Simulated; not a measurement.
**O2+ (quartet): one geometry, many settings at distance O1–O2 = 3.673 Å**

What do other methods and options give for O2+ (quartet) at this geometry, and how long do they take?

Computed with an electronic-structure code, Gaussian basis. Level: the settings change from run to run.

25 further runs of the same task are left out: 1 for a known fault of the program, 20 that didn't finish, 4 set aside as unsound or not needed. Runs told in other sessions of the task aren't counted.

## 1. The geometry

The geometry derives from a PBE0/def2-TZVP stationary point (not a proven minimum). One bond is set to the value named and the two fragments are kept rigid.

2 atoms, charge 1, spin multiplicity 4.

Atoms are counted from 1 here; the program's logs count them from 0.

No contacts short enough for the rule that draws bonds.

## 2. MP2 on UHF/6-31G

in.yaml reads:

```yaml
crystal:
  periodic: [false, false, false]
  atoms:
    - {symbol: O, position_ang: [0.000000, 0.000000, 0.000000]}
    - {symbol: O, position_ang: [0.000000, 0.000000, 3.673000]}
basis:
  gaussian: {orbitals: 6-31G}
total_charge: 1
magnetization: {spin_polarized: true, initial_magnetization: 3}
correlation: {method: mp2, electrons: all}
scf: {lower_state_search: off}
output: {forces: true}
```

The run is started by

```sh
dft run in.yaml --threads 1 --pin off --events-out ev --progress --plain --max-ram 2393MiB
```

Output:

```text
Functional definition: HF
  name "HF"
  cite "Fock, Z. Phys. 61, 126 (1930) doi:10.1007/BF01340294"
  parent pbe
  exchange = exact_x
  correlation = 0
these checks for a lower state are left out or cut short: starts, cluster_reference, orbital_swaps, neighbouring_geometries, increment
150 factors; integrals over basis functions are off by at most 2.5e-4 eV
mean field evaluation 1: about -4045.6142 eV, gradient 6.5e0 eV
mean field evaluation 2: about -4045.6367 eV, gradient 6.5e0 eV
mean field evaluation 4: about -4045.9715 eV, gradient 5.3e-1 eV
mean field evaluation 8: about -4045.9718 eV, gradient 4.2e-2 eV
mean field evaluation 16: about -4056.5246 eV, gradient 3.5e0 eV
mean field -4056.69614940 eV, -149.0808337631 hartree, gradient 1.1e-6 eV, S^2 4.755095; 0 other end points of the search recorded, 0 dependent functions left out
reference -4056.69614940 eV, -149.0808337631 hartree; 9, 6 occupied and 9, 12 virtual orbitals, 150 factors
second order -2.06693235 eV of doubles, -0.00000000 eV of singles
the calculation of the forces begins
Total energy: -4058.76308175 eV, -149.1567921258 hartree
Atom 0 at     0.000000     0.000000     0.000000 Å, force     0.000000    -0.000000     0.089727 eV/Å
Atom 1 at     0.000000     0.000000     3.673000 Å, force    -0.000000     0.000000    -0.089727 eV/Å
Dipole moment:     0.000000    -0.000000     1.822042 e Å
Checks for a lower state left out: starts, cluster_reference, orbital_swaps, neighbouring_geometries, increment
```

Wall time 0.09 s (1 thread of Arm Neoverse V2, shared host).

From the report: ⟨S²⟩ of the determinant 4.755 (pure quartet: 3.75). The determinant of MP2 (⟨S²⟩ 4.76) is far from a pure spin state, so its energy mixes those of several spin states; that is harmless only where they are near-degenerate.

## 3. MP2 on ROHF/def2-SVP

in.yaml reads:

```yaml
crystal:
  periodic: [false, false, false]
  atoms:
    - {symbol: O, position_ang: [0.000000, 0.000000, 0.000000]}
    - {symbol: O, position_ang: [0.000000, 0.000000, 3.673000]}
basis:
  gaussian: {orbitals: def2-SVP, point_charges: [{charge: 0.50, position_ang: [3.433, 0.910, 0.068]}]}
total_charge: 1
magnetization: {spin_polarized: false, initial_magnetization: 3}
correlation: {method: mp2, electrons: outside_noble_gas}
```

Same command.

Output, cut to the lines that bear on the results:

```text
Functional definition: HF
  name "HF"
  cite "Fock, Z. Phys. 61, 126 (1930) doi:10.1007/BF01340294"
  parent pbe
[...]
252 factors; integrals over basis functions are off by at most 3.3e-4 eV
[...]
mean field -4049.48195515 eV, -148.8157170144 hartree, gradient 5.4e-7 eV, S^2 3.750000; 23 other end points of the search recorded, 0 dependent functions left out
[...]
unrestricted determinant -4050.76196304 eV, -148.8627564366 hartree, S^2 4.7639
2 core orbitals not correlated: weight in the atoms' cores, before any rotation towards them, 1.000 or more for the frozen orbitals, at most 0.000 for the correlated occupied ones
reference -4049.48195515 eV, -148.8157170144 hartree; 7, 4 occupied and 19, 22 virtual orbitals, 252 factors
second order -5.12569563 eV of doubles, -0.08711033 eV of singles
Total energy: -4054.69476111 eV, -149.0072841001 hartree
```

It took 0.75 s on 1 thread of Arm Neoverse V2, shared host.

## 4. NEVPT2(5,7)/6-31G

in.yaml reads:

```yaml
crystal:
  periodic: [false, false, false]
  atoms:
    - {symbol: O, position_ang: [0.000000, 0.000000, 0.000000]}
    - {symbol: O, position_ang: [0.000000, 0.000000, 3.673000]}
basis:
  gaussian: {orbitals: 6-31G}
total_charge: 1
magnetization: {spin_polarized: false, initial_magnetization: 3}
correlation: {method: sc_nevpt2, electrons: outside_noble_gas, active_space: {window: {electrons: 5, orbitals: 7}}}
```

Launched as before.

Output, cut to the lines that bear on the results:

```text
Functional definition: HF
  name "HF"
  cite "Fock, Z. Phys. 61, 126 (1930) doi:10.1007/BF01340294"
  parent pbe
[...]
150 factors; integrals over basis functions are off by at most 2.5e-4 eV
[...]
mean field -4054.35965253 eV, -148.9949690868 hartree, gradient 7.0e-7 eV, S^2 3.750000; 38 other end points of the search recorded, 0 dependent functions left out
reference -4051.80691345 eV, -148.9011576559 hartree; 9, 6 occupied and 9, 12 virtual orbitals, 150 factors
state -4057.80720193 eV, -149.1216641905 hartree
state -4057.80720193 eV, -149.1216641905 hartree; corrected -4059.80433016 eV, -149.1950572993 hartree
state -4057.77054230 eV, -149.1203169740 hartree
state -4057.77054230 eV, -149.1203169740 hartree; corrected -4059.77475761 eV, -149.1939705281 hartree
state -4057.80720193 eV, -149.1216641905 hartree; corrected -4059.80433016 eV, -149.1950572993 hartree
the orbitals are reached from a further start. From the first start the search ends at -4057.77054230 eV, -149.1203169740 hartree
Total energy: -4059.80433016 eV, -149.1950572993 hartree
```

Wall time 5.5 s (1 thread of Arm Neoverse V2, shared host).

From the report: 69 determinants; active occupations 1.00, 1.00, 1.00, 1.00, 1.00, 0.00, 0.00.

## 5. NEVPT4(SD)(3,4)/6-31G

in.yaml, as its differences from that of step 4:

```diff
@@ -9,2 +9,2 @@
 magnetization: {spin_polarized: false, initial_magnetization: 3}
-correlation: {method: sc_nevpt2, electrons: outside_noble_gas, active_space: {window: {electrons: 5, orbitals: 7}}}
+correlation: {method: fic_nevpt4_sd, electrons: valence, active_space: {window: {electrons: 3, orbitals: 4}}}
```

Launched as before.

Output, cut to the lines that bear on the results:

```text
Functional definition: HF
  name "HF"
  cite "Fock, Z. Phys. 61, 126 (1930) doi:10.1007/BF01340294"
  parent pbe
[...]
150 factors; integrals over basis functions are off by at most 2.5e-4 eV
[...]
mean field -4054.35965253 eV, -148.9949690868 hartree, gradient 7.0e-7 eV, S^2 3.750000; 38 other end points of the search recorded, 0 dependent functions left out
reference -4051.80691345 eV, -148.9011576559 hartree; 9, 6 occupied and 9, 12 virtual orbitals, 150 factors
state -4054.35965253 eV, -148.9949690868 hartree
state -4054.35965253 eV, -148.9949690868 hartree; corrected -4057.36961721 eV, -149.1055832486 hartree
state -4052.74623183 eV, -148.9356769696 hartree
state -4052.74623183 eV, -148.9356769696 hartree; corrected -4055.97508126 eV, -149.0543349976 hartree
state -4054.35965253 eV, -148.9949690868 hartree; corrected -4057.36961721 eV, -149.1055832486 hartree
[...]
WARN: 1 active orbitals are nearly empty or full. The corrections depend on them more than the energy does, and are more stable in an active space without them
Total energy: -4057.36961721 eV, -149.1055832486 hartree
```

Wall time 2.6 s (1 thread of Arm Neoverse V2, shared host).

From the report: 3 determinants; active occupations 1.00, 1.00, 1.00, 0.00. The report marks this result as in doubt.

## 6. All runs side by side

Where basis and cores are those of an earlier FCI/6-31G run (-4060.2888 eV), and the records show the same count of frozen orbitals and kind of state, the miss against it is given; a blank cell means that this couldn't be shown. † marks a result that the program doubts.

```tsv
level	correlated	functions	energy (eV)	from FCI (meV)	time
MP2 on UHF/6-31G	all	18	-4058.7631		0.09 s
MP2 on ROHF/def2-SVP (beside a point charge)	outside noble gas	28	-4054.6948		0.75 s
NEVPT2(5,7)/6-31G	outside noble gas	18	-4059.8043	484.4	5.5 s
NEVPT4(SD)(3,4)/6-31G †	valence	18	-4057.3696		2.6 s
```

## 7. Results

| quantity | value |
| --- | --- |
| runs | 4 |
| quickest | MP2 on UHF/6-31G, 0.09 s |
| slowest | NEVPT2(5,7)/6-31G, 5.5 s |

**Reading.** Total energies in different bases, with other cores or another treatment of relativity can't be set against each other. NEVPT2(5,7)/6-31G took 61 times as long as MP2 on UHF/6-31G; the jobs differ in more than the method.
